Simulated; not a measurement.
Chalcopyrite AgAlS2 was calculated with PBE-D3(BJ) (plane waves, PAW).

Settings: plane-wave cutoff 520 eV, 8×8×8 k mesh, Fermi–Dirac smearing 0.01 eV, no spin polarisation, scalar-relativistic PAW data made under PBE.

Cell (relaxed at this level):

```xyz
8
Lattice="-2.8398 2.8398 5.1651 2.8398 -2.8398 5.1651 2.8398 2.8398 -5.1651" Properties=species:S:1:pos:R:3 pbc="T T T"
Al     0.0000     0.0000     5.1651
Al     2.8398     0.0000     2.5826
Ag     0.0000     0.0000     0.0000
Ag     0.0000     2.8398     2.5826
S      1.1846     1.4199     6.4564
S      1.4199    -1.1846     3.8738
S      1.6552     1.4199     1.2913
S      1.4199     4.0244    -1.2913
```

### Question
Predict the bulk modulus, band gap and pressure derivative B′ of the bulk modulus.

### Answer

- bulk modulus = 71.0 GPa
- band gap = 1.99 eV
- pressure derivative B′ of the bulk modulus = 4.7

Measured, for comparison: band gap 3.6 eV (temperature not stated, no zero-point or thermal correction, direct or pseudo-direct at Γ; as tabulated in Ghosh et al. (2024), arXiv:2401.16805).

Note: the bulk modulus comes from volumes at which shape and atoms were relaxed.

Spin–orbit coupling is not included.

Computed values are for the static lattice.
